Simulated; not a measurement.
For 1T (CdI2-type) HfSe2, PBE+SOC (plane waves, PAW) gives:

| Property | Value |
|---|---|
| equilibrium lattice constant a | 3.770 Å |
| lattice parameter c | 7.023 Å |
| bulk modulus | 2.70 GPa |

**Question.** What does r²SCAN (PAW) give for the same quantities?

**Answer.** 
- lattice constant a: 3.773 Å (goes up by 0.1 %)
- lattice parameter c: 6.459 Å (falls by 8.0 %)
- bulk modulus: 15.0 GPa (increases by 460 %)

For comparison: lattice constant a 3.748 Å (measured, temperature not stated, no zero-point or thermal correction; as tabulated in Björkman (2014), arXiv:1406.2436); lattice parameter c 6.153 Å (measured, temperature not stated, zero-point anharmonic expansion removed (computed with revB86b-DF2); no thermal correction; as tabulated in Björkman (2014), arXiv:1406.2436).

Changes are worked out from the printed values.

Unless a cell is named, each level is at its own relaxed cell (PBE+SOC 28.82, r²SCAN 26.54 Å³/atom).

Levels without +SOC leave out spin–orbit coupling, which shifts energies and cells of such heavy elements.

Caveats: for a layered or molecular solid the relaxed cell lies over 5 % above the published volume, where the minimum can be shallow (PBE+SOC, r²SCAN); the cell comes from a level without a dispersion term, which matters for the spacing of layers, chains or molecules (PBE+SOC, r²SCAN). The program's density-functional and Hartree–Fock values are scalar-relativistic unless marked +SOC, with PAW data made under PBE.
